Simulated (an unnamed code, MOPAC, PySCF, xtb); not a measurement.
The molecule N₂, closed-shell singlet (the spin of the measured ground state).

Constants: fifth-degree fit in 1/R to seven points, most abundant isotopes. Runs in def2 and cc sets follow the lowest solution found near the PBE0 minimum. The singlet is held restricted. HF and MP2 rows in def2 and cc sets belong to the determinant that coupled cluster picked by its CCSD energy.

Programs: unnamed code (Gaussian basis) for Hartree–Fock, density functionals and correlated methods; MOPAC for PM3, PM6 (differences of heats of formation); PySCF for 6-31G* rows; xtb for the GFN methods. Each number belongs to the level named beside it.

```csv
level,r_e (Å),ω_e (cm⁻¹),α_e (cm⁻¹),B_e (cm⁻¹),D_e (eV)
PM3,1.098,2640,0.0085,2.00,-
PM6,1.117,2418,0.0078,1.93,-
GFN2-xTB,1.098,2438,0.017,2.00,-
HF/6-31G*,1.078,2758,0.013,2.07,-
HF/def2-TZVPP,1.066,2735,0.014,2.12,-
HF/aug-cc-pVQZ,1.066,2729,0.014,2.12,-
HF/aug-cc-pV5Z,1.065,2730,0.014,2.12,-
SVWN5/def2-TZVPP,1.096,2403,0.016,2.01,11.57
B97M-V/def2-TZVPP,1.090,2466,0.016,2.03,9.73
B3LYP/6-31G*,1.105,2457,0.016,1.97,-
B3LYP/def2-TZVPP,1.091,2453,0.016,2.02,9.94
BHLYP/def2-TZVPP,1.077,2591,0.015,2.07,9.01
CAM-B3LYP/def2-TZVPP,1.086,2504,0.016,2.04,9.91
B2PLYP/def2-TZVPP,1.099,2349,0.018,1.99,9.92
MP2/6-31G*,1.131,2175,0.021,1.88,-
MP2/aug-cc-pVTZ,1.114,2187,0.021,1.94,-
MP2/aug-cc-pVQZ,1.111,2202,0.021,1.95,-
MP2/aug-cc-pV5Z,1.110,2206,0.021,1.95,-
"MP2/CBS(def2-TZVPP, def2-QZVPP)",1.109,2213,0.020,1.96,-
SCS-MP2/aug-cc-pVTZ,1.110,2237,0.020,1.95,-
SCS-MP2/def2-QZVPP,1.107,2254,0.020,1.97,-
SCS-MP2/aug-cc-pV5Z,1.106,2256,0.020,1.97,-
CCSD/aug-cc-pVTZ,1.097,2419,0.016,2.00,9.06
CCSD/def2-TZVPP,1.096,2427,0.016,2.00,9.02
CCSD/aug-cc-pVQZ,1.093,2434,0.016,2.01,9.30
CCSD/aug-cc-pV5Z,1.092,2440,0.016,2.02,9.37
CCSD(T)/aug-cc-pVTZ,1.104,2340,0.017,1.98,9.44
CCSD(T)/aug-cc-pVQZ,1.100,2354,0.017,1.99,9.69
"CCSD(T)/CBS(def2-TZVPP, def2-QZVPP)",1.099,2365,0.017,1.99,9.81
"CCSD(T)/CBS(aug-cc-pVQZ, aug-cc-pV5Z)",1.099,2363,0.017,1.99,9.85
```

D_e counts from each atom's lowest state at the same level, without counterpoise or zero-point energy.

Cores are frozen in the correlated methods. CBS(a, b) extrapolates the correlation energy as X⁻³ and adds the Hartree–Fock energy of set b. Rows in 6-31G* carry no dispersion term and start afresh at each structure (6-31G* with six Cartesian d functions). MP2/6-31G* freezes PySCF's default core. The state that PM3, PM6 reach isn't checked.

Measured for the ground state: r_e 1.0977 Å [Huber and Herzberg (1979), NIST Chemistry WebBook]. ω_e 2358.6 cm-1, ω_e x_e 14.324 cm-1, B_e 1.9982 cm-1, α_e 0.017318 cm-1 [Irikura, J. Phys. Chem. Ref. Data 36, 389 (2007)]. D_0 9.759 eV [from 0 K enthalpies of formation in NIST CCCBDB].

The unnamed code is a quantum-chemistry and plane-wave program.
